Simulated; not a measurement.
In DFT-r²SCAN with PAW potentials, ZrRu in the CsCl type structure (Pm-3m) relaxes to a = 3.259 Å. Against the elements it lies at -0.73 eV/atom, with no fitted shifts.

Electronic character: metallic (no gap).

Measured, for comparison: ΔH_f (eV/atom) -0.71 [room temperature; 298 K; as given in Amanda Wang, Ryan Kingsbury, Matthew McDermott et al., Scientific Reports (2021), doi:10.1038/s41598-021-94550-5] against -0.73. The calculation is for a static lattice.

The first step of the workflow began from a Materials Project structure, measured or hypothetical; the Crystallography Open Database files this formula in space group No. 221, but the cells were not matched. Whether it is the stable phase at ambient conditions was not checked. The cell was relaxed with r²SCAN under the symmetry of its start; its stability against distortions is not shown here. The run is not spin-polarised. The references are the lowest solids computed at this level, not always the standard phases. Scalar-relativistic: spin–orbit coupling is off unless named, which matters more the heavier the elements.

Potentials: the later of the program's two PAW sets.
